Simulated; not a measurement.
For cubic perovskite BaSnO3, PBEsol (plane waves, PAW) gives:

| Quantity | Value |
|---|---|
| lattice constant a | 4.122 Å |
| bulk modulus | 151 GPa |
| cohesive energy | 5.47 eV/atom |
| band gap at the measured cell | 0.91 eV |
| elastic constant C11 | 284 GPa |
| elastic constant C44 | 94.7 GPa |
| polycrystal shear modulus | 96.7 GPa |

What does r²SCAN (PAW) give for the same quantities?


- lattice constant a: 4.131 Å (grows by 0.2 %)
- bulk modulus: 158 GPa (goes up by 4.6 %)
- cohesive energy: 5.23 eV/atom (drops by 0.24 eV/atom)
- band gap at the measured cell: 1.71 eV (goes up by 0.80 eV)
- elastic constant C11: 292 GPa (grows by 2.8 %)
- elastic constant C44: 104 GPa (goes up by 9.8 %)
- Voigt–Reuss–Hill shear modulus: 103 GPa (rises by 6.5 %)

For comparison: lattice constant a 4.116 Å (measured, temperature not stated, no zero-point or thermal correction; as tabulated in Lee et al. (2017), arXiv:1707.09778); band gap 2.95 eV (measured, temperature not stated, no zero-point or thermal correction, indirect, from the absorption edge of a single crystal; as tabulated in Kim et al. (2012), arXiv:1207.0764).

Changes are worked out from the printed values.

Unless a cell is named, each level is at its own relaxed cell (PBEsol 14.01, r²SCAN 14.10 Å³/atom).

Levels without +SOC leave out spin–orbit coupling, which shifts energies and cells of such heavy elements.

Spin–orbit coupling is included only where a level's name says +SOC; with heavier elements it mostly lowers gaps and can invert bands. Density-functional gaps are differences of (generalised) Kohn–Sham levels.

The program's density-functional and Hartree–Fock values are scalar-relativistic unless marked +SOC, with PAW data made under PBE.
